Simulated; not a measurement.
# AlH₃ (singlet): correlated methods under varied settings at scale of all distances = 1.325

What do other methods and options give for AlH₃ (singlet) at this geometry, and how long do they take?

Program: an electronic-structure code, Gaussian basis. Level of theory: the settings change from run to run. These are calculated values, not measurements.

20 further runs of the same task are left out: 10 for a known fault of the program, 8 that didn't finish, 2 set aside as unsound or not needed.

## (1) What is computed

The geometry derives from a PBE0/def2-TZVP stationary point (not a proven minimum). All distances are scaled together.

4 atoms, charge 0, spin multiplicity 1.

Atoms are counted from 1 here; the program's logs count them from 0.

No contacts short enough for the rule that draws bonds.

## (2) CCSDT on RHF/def2-mTZVP

Input file in.yaml:

```yaml
crystal:
  periodic: [false, false, false]
  atoms:
    - {symbol: Al, position_ang: [0.000000, 0.000000, 0.000000]}
    - {symbol: H, position_ang: [2.101153, 0.019943, -0.000110]}
    - {symbol: H, position_ang: [-1.067848, 1.809677, -0.003697]}
    - {symbol: H, position_ang: [-1.033306, -1.829620, 0.003807]}
basis:
  gaussian: {orbitals: def2-mTZVP, point_charges: [{charge: -0.50, position_ang: [4.813, -0.011, -0.210]}]}
magnetization: {spin_polarized: false}
correlation: {method: ccsdt, electrons: outside_noble_gas}
accuracy: high
```

On the command line:

```bash
> dft run in.yaml --threads 1 --pin off --events-out ev --progress --plain --max-ram 2393MiB
```

Standard output, shortened:

```text
Functional definition: HF
  name "HF"
  cite "Fock, Z. Phys. 61, 126 (1930) doi:10.1007/BF01340294"
  parent pbe
[...]
572 factors; integrals over basis functions are off by at most 3.2e-9 eV
[...]
mean field -6626.02442563 eV, -243.5019063611 hartree, gradient 1.5e-8 eV, S^2 0.000000; 0 other end points of the search recorded, 0 dependent functions left out; unrestricted orbitals would lower it
5 core orbitals not correlated: weight in the atoms' cores, before any rotation towards them, 1.000 or more for the frozen orbitals, at most 0.000 for the correlated occupied ones
reference -6626.02442563 eV, -243.5019063611 hartree; 3, 3 occupied and 23, 23 virtual orbitals, 572 factors
second order -1.73763716 eV of doubles, -0.00000000 eV of singles
cycle   1  -2.23281008 eV  change   -5.0e-1 eV  update   8.9e-2
[...]
cycle  25  -2.73215001 eV  change  -2.7e-10 eV  update  2.0e-10
Total energy: -6628.75657564 eV, -243.6023110221 hartree
```

It took 1 s on 1 thread of Arm Neoverse V1, shared host.

From the report: correlation -2.7322 eV; T1 0.023; largest double amplitude 0.13.

## (3) BCCD on RHF/cc-pVDZ

Edit in.yaml of step 2 so:

```diff
@@ -8,5 +8,4 @@
 basis:
-  gaussian: {orbitals: def2-mTZVP, point_charges: [{charge: -0.50, position_ang: [4.813, -0.011, -0.210]}]}
+  gaussian: {orbitals: cc-pVDZ, point_charges: [{charge: 0.50, position_ang: [5.101, 0.935, 0.260]}]}
 magnetization: {spin_polarized: false}
-correlation: {method: ccsdt, electrons: outside_noble_gas}
-accuracy: high
+correlation: {method: bccd, electrons: outside_noble_gas}
```

The command is unchanged.

Standard output, shortened:

```text
Functional definition: HF
  name "HF"
  cite "Fock, Z. Phys. 61, 126 (1930) doi:10.1007/BF01340294"
  parent pbe
[...]
308 factors; integrals over basis functions are off by at most 1.6e-3 eV
[...]
mean field -6626.37826993 eV, -243.5149098996 hartree, gradient 1.5e-6 eV, S^2 0.000000; 0 other end points of the search recorded, 0 dependent functions left out
5 core orbitals not correlated: weight in the atoms' cores, before any rotation towards them, 1.000 or more for the frozen orbitals, at most 0.000 for the correlated occupied ones
reference -6626.37826993 eV, -243.5149098996 hartree; 3, 3 occupied and 25, 25 virtual orbitals, 308 factors
second order -2.22953585 eV of doubles, -0.00000000 eV of singles
cycle   1  -2.77776729 eV  change   -5.5e-1 eV  update   7.8e-2
[...]
cycle  11  -3.10419476 eV  change   -3.5e-7 eV  update   3.4e-6
Total energy: -6629.48246469 eV, -243.6289869528 hartree
```

Run time: 0.27 s. Hardware: 1 thread of Arm Neoverse V1, shared host.

From the report: correlation -3.1042 eV; largest double amplitude 0.11.

## (4) CCSD(T) on RHF/cc-pVDZ

Edit in.yaml of step 3 so:

```diff
@@ -8,4 +8,4 @@
 basis:
-  gaussian: {orbitals: cc-pVDZ, point_charges: [{charge: 0.50, position_ang: [5.101, 0.935, 0.260]}]}
+  gaussian: {orbitals: cc-pVDZ, fitting: {mean_field: def2-universal-jkfit}}
 magnetization: {spin_polarized: false}
-correlation: {method: bccd, electrons: outside_noble_gas}
+correlation: {method: ccsd_t, electrons: all}
```

The command is unchanged.

Standard output, shortened:

```text
Functional definition: HF
  name "HF"
  cite "Fock, Z. Phys. 61, 126 (1930) doi:10.1007/BF01340294"
  parent pbe
[...]
182 factors; integrals over basis functions are off by at most 5.2e-1 eV
[...]
mean field -6626.27199872 eV, -243.5110045046 hartree, gradient 7.2e-7 eV, S^2 0.000000; 0 other end points of the search recorded, 0 dependent functions left out
reference -6626.27199872 eV, -243.5110045046 hartree; 8, 8 occupied and 25, 25 virtual orbitals, 182 factors
second order -2.34527990 eV of doubles, -0.00000000 eV of singles
cycle   1  -2.88266781 eV  change   -5.4e-1 eV  update   7.8e-2
[...]
cycle  10  -3.22886009 eV  change   -5.7e-6 eV  update   2.0e-6
perturbative correction -0.07694404 eV, -0.0028276412 hartree
Total energy: -6629.57780285 eV, -243.6324905656 hartree
```

It took 0.33 s on 1 thread of Arm Neoverse V1, shared host.

From the report: correlation -3.3058 eV; T1 0.012; largest double amplitude 0.11.

## (5) MP2 on RHF/6-31G*

Edit in.yaml of step 4 so:

```diff
@@ -8,4 +8,6 @@
 basis:
-  gaussian: {orbitals: cc-pVDZ, fitting: {mean_field: def2-universal-jkfit}}
+  gaussian: {orbitals: "6-31G*"}
 magnetization: {spin_polarized: false}
-correlation: {method: ccsd_t, electrons: all}
+correlation: {method: mp2, electrons: valence}
+scf: {lower_state_search: full}
+output: {forces: true}
```

Same command.

Standard output, shortened:

```text
Functional definition: HF
  name "HF"
  cite "Fock, Z. Phys. 61, 126 (1930) doi:10.1007/BF01340294"
  parent pbe
[...]
261 factors; integrals over basis functions are off by at most 5.6e-4 eV
[...]
mean field -6625.71311938 eV, -243.4904660675 hartree, gradient 1.2e-6 eV, S^2 0.000000; 0 other end points of the search recorded, 0 dependent functions left out
5 core orbitals not correlated: weight in the atoms' cores, before any rotation towards them, 1.000 or more for the frozen orbitals, at most 0.000 for the correlated occupied ones
reference -6625.71311938 eV, -243.4904660675 hartree; 3, 3 occupied and 17, 17 virtual orbitals, 261 factors
second order -1.74193450 eV of doubles, -0.00000000 eV of singles
[...]
Total energy: -6627.45505387 eV, -243.5544809794 hartree
Atom 0 at     0.000000     0.000000     0.000000 Å, force    -0.000001    -0.000000     0.000000 eV/Å
Atom 1 at     2.101153     0.019943    -0.000110 Å, force    -2.917806    -0.027694     0.000153 eV/Å
Atom 2 at    -1.067848     1.809677    -0.003697 Å, force     1.482888    -2.513042     0.005134 eV/Å
Atom 3 at    -1.033306    -1.829620     0.003807 Å, force     1.434920     2.540736    -0.005287 eV/Å
Dipole moment:     0.000000     0.000000    -0.000000 e Å
```

Run time: 0.18 s. Hardware: 1 thread of Arm Neoverse V1, shared host.

## (6) MP2 on UHF/cc-pVDZ

Edit in.yaml of step 5 so:

```diff
@@ -8,6 +8,6 @@
 basis:
-  gaussian: {orbitals: "6-31G*"}
-magnetization: {spin_polarized: false}
-correlation: {method: mp2, electrons: valence}
-scf: {lower_state_search: full}
+  gaussian: {orbitals: cc-pVDZ}
+magnetization: {spin_polarized: true, initial_magnetization: 0}
+correlation: {method: mp2, electrons: outside_noble_gas}
+scf: {lower_state_search: off}
 output: {forces: true}
```

Same command.

Standard output, shortened:

```text
Functional definition: HF
  name "HF"
  cite "Fock, Z. Phys. 61, 126 (1930) doi:10.1007/BF01340294"
  parent pbe
[...]
308 factors; integrals over basis functions are off by at most 1.6e-3 eV
[...]
mean field -6626.27017201 eV, -243.5109373741 hartree, gradient 7.9e-7 eV, S^2 0.000000; 0 other end points of the search recorded, 0 dependent functions left out
5 core orbitals not correlated: weight in the atoms' cores, before any rotation towards them, 1.000 or more for the frozen orbitals, at most 0.000 for the correlated occupied ones
reference -6626.27017201 eV, -243.5109373741 hartree; 3, 3 occupied and 25, 25 virtual orbitals, 308 factors
second order -2.23485579 eV of doubles, -0.00000000 eV of singles
[...]
Total energy: -6628.50502780 eV, -243.5930668095 hartree
Atom 0 at     0.000000     0.000000     0.000000 Å, force    -0.000001    -0.000000     0.000000 eV/Å
Atom 1 at     2.101153     0.019943    -0.000110 Å, force    -2.927799    -0.027789     0.000153 eV/Å
Atom 2 at    -1.067848     1.809677    -0.003697 Å, force     1.487966    -2.521649     0.005151 eV/Å
Atom 3 at    -1.033306    -1.829620     0.003807 Å, force     1.439834     2.549438    -0.005305 eV/Å
Dipole moment:     0.000000     0.000000    -0.000000 e Å
Checks for a lower state left out: starts, cluster_reference, orbital_swaps, neighbouring_geometries, increment
```

Wall time 0.24 s (1 thread of Arm Neoverse V1, shared host).

From the report: ⟨S²⟩ of the determinant 0.000 (pure singlet: 0.00).

## (7) CCSD on UHF/aug-cc-pVDZ

Edit in.yaml of step 6 so:

```diff
@@ -8,6 +8,5 @@
 basis:
-  gaussian: {orbitals: cc-pVDZ}
+  gaussian: {orbitals: aug-cc-pVDZ, point_charges: [{charge: -0.50, position_ang: [6.298, -0.302, 0.867]}]}
 magnetization: {spin_polarized: true, initial_magnetization: 0}
-correlation: {method: mp2, electrons: outside_noble_gas}
-scf: {lower_state_search: off}
-output: {forces: true}
+correlation: {method: ccsd, electrons: valence, diis_vectors: 12}
+accuracy: high
```

The command is unchanged.

Standard output, shortened:

```text
Functional definition: HF
  name "HF"
  cite "Fock, Z. Phys. 61, 126 (1930) doi:10.1007/BF01340294"
  parent pbe
[...]
1058 factors; integrals over basis functions are off by at most 3.9e-9 eV
[...]
mean field -6626.30494665 eV, -243.5122153184 hartree, gradient 6.8e-8 eV, S^2 0.000000; 4 other end points of the search recorded, 0 dependent functions left out
5 core orbitals not correlated: weight in the atoms' cores, before any rotation towards them, 1.000 or more for the frozen orbitals, at most 0.000 for the correlated occupied ones
reference -6626.30494665 eV, -243.5122153184 hartree; 3, 3 occupied and 46, 46 virtual orbitals, 1058 factors
second order -2.39921106 eV of doubles, -0.00000000 eV of singles
cycle   1  -2.97690634 eV  change   -5.8e-1 eV  update   7.9e-2
[...]
cycle  22  -3.32278781 eV  change   1.4e-10 eV  update  5.3e-10
Total energy: -6629.62773446 eV, -243.6343255183 hartree
```

It took 2.6 s on 1 thread of Arm Neoverse V1, shared host; peak memory 0.26 GiB.

From the report: ⟨S²⟩ of the determinant 0.000 (pure singlet: 0.00); correlation -3.3228 eV; T1 0.018; largest double amplitude 0.07.

## (8) MP2 on RHF/def2-TZVP

Input file in.yaml:

```yaml
crystal:
  periodic: [false, false, false]
  atoms:
    - {symbol: Al, position_ang: [0.000000, 0.000000, 0.000000]}
    - {symbol: H, position_ang: [2.101153, 0.019943, -0.000110]}
    - {symbol: H, position_ang: [-1.067848, 1.809677, -0.003697]}
    - {symbol: H, position_ang: [-1.033306, -1.829620, 0.003807]}
basis:
  gaussian: {orbitals: def2-TZVP}
magnetization: {spin_polarized: false}
hamiltonian: {pseudopotentials: {relativity: none}}
correlation: {method: mp2, electrons: valence}
output: {forces: true}
```

Same command.

Standard output, shortened:

```text
Functional definition: HF
  name "HF"
  cite "Fock, Z. Phys. 61, 126 (1930) doi:10.1007/BF01340294"
  parent pbe
[...]
376 factors; integrals over basis functions are off by at most 2.0e-3 eV
[...]
mean field -6626.41247738 eV, -243.5161670000 hartree, gradient 3.0e-6 eV, S^2 0.000000; 0 other end points of the search recorded, 0 dependent functions left out
5 core orbitals not correlated: weight in the atoms' cores, before any rotation towards them, 1.000 or more for the frozen orbitals, at most 0.000 for the correlated occupied ones
reference -6626.41247738 eV, -243.5161670000 hartree; 3, 3 occupied and 47, 47 virtual orbitals, 376 factors
second order -2.45084091 eV of doubles, -0.00000000 eV of singles
[...]
Total energy: -6628.86331829 eV, -243.6062337422 hartree
Atom 0 at     0.000000     0.000000     0.000000 Å, force    -0.000001    -0.000000     0.000000 eV/Å
Atom 1 at     2.101153     0.019943    -0.000110 Å, force    -2.973476    -0.028222     0.000156 eV/Å
Atom 2 at    -1.067848     1.809677    -0.003697 Å, force     1.511180    -2.560989     0.005232 eV/Å
Atom 3 at    -1.033306    -1.829620     0.003807 Å, force     1.462297     2.589211    -0.005388 eV/Å
Dipole moment:     0.000000     0.000000    -0.000000 e Å
```

It took 0.33 s on 1 thread of Arm Neoverse V1, shared host.

## (9) BCCD(T)/STO-3G

Edit in.yaml of step 8 so:

```diff
@@ -8,6 +8,7 @@
 basis:
-  gaussian: {orbitals: def2-TZVP}
-magnetization: {spin_polarized: false}
-hamiltonian: {pseudopotentials: {relativity: none}}
-correlation: {method: mp2, electrons: valence}
+  gaussian: {orbitals: STO-3G}
+magnetization: {spin_polarized: true, initial_magnetization: 0}
+hamiltonian: {xc: {name: PBE0}}
+correlation: {method: bccd_t, electrons: outside_noble_gas}
+accuracy: high
 output: {forces: true}
```

Launched as before.

Standard output, shortened:

```text
Functional definition: PBE0
  name "PBE0"
  cite "Adamo & Barone, J. Chem. Phys. 110, 6158 (1999) doi:10.1063/1.478522"
  cite "Perdew, Burke & Ernzerhof, Phys. Rev. Lett. 77, 3865 (1996) doi:10.1103/PhysRevLett.77.3865"
  parent pbe
[...]
183 factors; integrals over basis functions are off by at most 1.1e-8 eV
[...]
mean field -6555.54447005 eV, -240.9118157667 hartree, gradient 3.5e-8 eV, S^2 0.000000; 2 other end points of the search recorded, 0 dependent functions left out
5 core orbitals not correlated: weight in the atoms' cores, before any rotation towards them, 1.000 or more for the frozen orbitals, at most 0.000 for the correlated occupied ones
reference -6542.23644709 eV, -240.4227549433 hartree; 3, 3 occupied and 4, 4 virtual orbitals, 183 factors
second order -2.10387749 eV of doubles, -0.09858699 eV of singles
cycle   1  -2.87629726 eV  change   -6.8e-1 eV  update   1.1e-1
[...]
cycle  22  -3.39960518 eV  change  -3.9e-11 eV  update  5.5e-10
perturbative correction -0.09172689 eV, -0.0033709009 hartree
[...]
Total energy: -6545.72777915 eV, -240.5510590301 hartree
Atom 0 at     0.000000     0.000000     0.000000 Å, force    -0.000000    -0.000000    -0.000000 eV/Å
Atom 1 at     2.101153     0.019943    -0.000110 Å, force    -4.255269    -0.040388     0.000223 eV/Å
Atom 2 at    -1.067848     1.809677    -0.003697 Å, force     2.162612    -3.664968     0.007487 eV/Å
Atom 3 at    -1.033306    -1.829620     0.003807 Å, force     2.092657     3.705356    -0.007710 eV/Å
Dipole moment:     0.000000     0.000000    -0.000000 e Å
```

Wall time 2.3 s (1 thread of Arm Neoverse V1, shared host).

From the report: ⟨S²⟩ of the determinant 0.000 (pure singlet: 0.00); correlation -3.4913 eV; largest double amplitude 0.19.

## (10) CCSD(T) on UHF/def2-SVP

Edit in.yaml of step 9 so:

```diff
@@ -8,7 +8,7 @@
 basis:
-  gaussian: {orbitals: STO-3G}
+  gaussian: {orbitals: def2-SVP}
 magnetization: {spin_polarized: true, initial_magnetization: 0}
-hamiltonian: {xc: {name: PBE0}}
-correlation: {method: bccd_t, electrons: outside_noble_gas}
-accuracy: high
+hamiltonian: {pseudopotentials: {relativity: scalar}}
+correlation: {method: ccsd_t, electrons: all}
+scf: {lower_state_search: light}
 output: {forces: true}
```

The command is unchanged.

Standard output, shortened:

```text
Functional definition: HF
  name "HF"
  cite "Fock, Z. Phys. 61, 126 (1930) doi:10.1007/BF01340294"
  parent pbe
[...]
311 factors; integrals over basis functions are off by at most 1.7e-3 eV
[...]
mean field -6634.82450569 eV, -243.8253033384 hartree, gradient 2.2e-6 eV, S^2 0.000000; 3 other end points of the search recorded, 0 dependent functions left out
reference -6634.82450569 eV, -243.8253033384 hartree; 8, 8 occupied and 25, 25 virtual orbitals, 311 factors
second order -2.37351553 eV of doubles, -0.00000000 eV of singles
cycle   1  -2.87287774 eV  change   -5.0e-1 eV  update   7.7e-2
[...]
cycle  12  -3.21338566 eV  change   -1.9e-7 eV  update   1.2e-7
perturbative correction -0.07960048 eV, -0.0029252635 hartree
[...]
Total energy: -6638.11749183 eV, -243.9463183470 hartree
Relativity: scalar
Atom 0 at     0.000000     0.000000     0.000000 Å, force    -0.000000     0.000000    -0.000000 eV/Å
Atom 1 at     2.101153     0.019943    -0.000110 Å, force    -2.708723    -0.025709     0.000142 eV/Å
Atom 2 at    -1.067848     1.809677    -0.003697 Å, force     1.376627    -2.332963     0.004766 eV/Å
Atom 3 at    -1.033306    -1.829620     0.003807 Å, force     1.332096     2.358672    -0.004908 eV/Å
Dipole moment:     0.000000     0.000000    -0.000000 e Å
```

Wall time 2.5 s (1 thread of Arm Neoverse V1, shared host).

From the report: ⟨S²⟩ of the determinant 0.000 (pure singlet: 0.00); correlation -3.2930 eV; T1 0.012; largest double amplitude 0.11.

## (11) All runs side by side

Where basis and cores are those of an earlier FCI/cc-pVDZ run (-6629.4935 eV), and the state is the same kind, the miss against it is given.

| level | correlated | functions | energy (eV) | from FCI (meV) | time |
| --- | --- | --- | --- | --- | --- |
| CCSDT on RHF/def2-mTZVP (beside a point charge) | outside noble gas | 31 | -6628.7566 |  | 1 s |
| BCCD on RHF/cc-pVDZ (beside a point charge) | outside noble gas | 33 | -6629.4825 |  | 0.27 s |
| CCSD(T) on RHF/cc-pVDZ | all | 33 | -6629.5778 |  | 0.33 s |
| MP2 on RHF/6-31G* | valence | 25 | -6627.4551 |  | 0.18 s |
| MP2 on UHF/cc-pVDZ | outside noble gas | 33 | -6628.5050 | 988.5 | 0.24 s |
| CCSD on UHF/aug-cc-pVDZ (beside a point charge) | valence | 54 | -6629.6277 |  | 2.6 s |
| MP2 on RHF/def2-TZVP | valence | 55 | -6628.8633 |  | 0.33 s |
| BCCD(T)/STO-3G (on PBE0 orbitals) | outside noble gas | 12 | -6545.7278 |  | 2.3 s |
| CCSD(T) on UHF/def2-SVP (relativity set) | all | 33 | -6638.1175 |  | 2.5 s |

## (12) Summary of results

```
quantity                                                   value
    runs                                                       9
quickest                               MP2 on RHF/6-31G*, 0.18 s
 slowest  CCSD on UHF/aug-cc-pVDZ (beside a point charge), 2.6 s
```

**Reading.** Total energies in different bases, with other cores or another treatment of relativity can't be set against each other. CCSD on UHF/aug-cc-pVDZ (beside a point charge) took 14 times as long as MP2 on RHF/6-31G*; the jobs differ in more than the method.
